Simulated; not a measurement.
B20 (FeSi-type) RuSi was calculated with HSE06 (PAW).

Numerical settings: plane-wave cutoff 500 eV, 6×6×6 k mesh, Fermi–Dirac smearing 0.05 eV, no spin polarisation, scalar-relativistic PAW data made under PBE.

Cell (relaxed with r²SCAN):

```
CELL_PARAMETERS angstrom
      4.70547     0.00000     0.00000
      0.00000     4.70547     0.00000
      0.00000     0.00000     4.70547
ATOMIC_POSITIONS crystal
  Si 0.16243 0.33757 0.66243
  Si 0.66243 0.16243 0.33757
  Si 0.83757 0.83757 0.83757
  Si 0.33757 0.66243 0.16243
  Ru 0.87076 0.62924 0.37076
  Ru 0.37076 0.87076 0.62924
  Ru 0.12924 0.12924 0.12924
  Ru 0.62924 0.37076 0.87076
```

### Question
Give the computed band gap.

### Answer

* **band gap**: 0.79 eV (on the SCF k mesh)

Measured, for comparison: band gap 0.28 ± 0.03 eV (temperature not stated, not corrected to a static lattice, resistivity; middle of the range; as tabulated in Tomczak (2018), arXiv:1802.07220).

Note: exact exchange on metals is sensitive to the k mesh and can open a false gap; cell and atoms aren't relaxed at this level (largest force component 0.09 eV/Å, pressure -4.0 GPa).

Spin–orbit coupling is not included.

Static lattice: no zero-point or thermal effects.

It cost very roughly 6 core-minutes of CPU time.
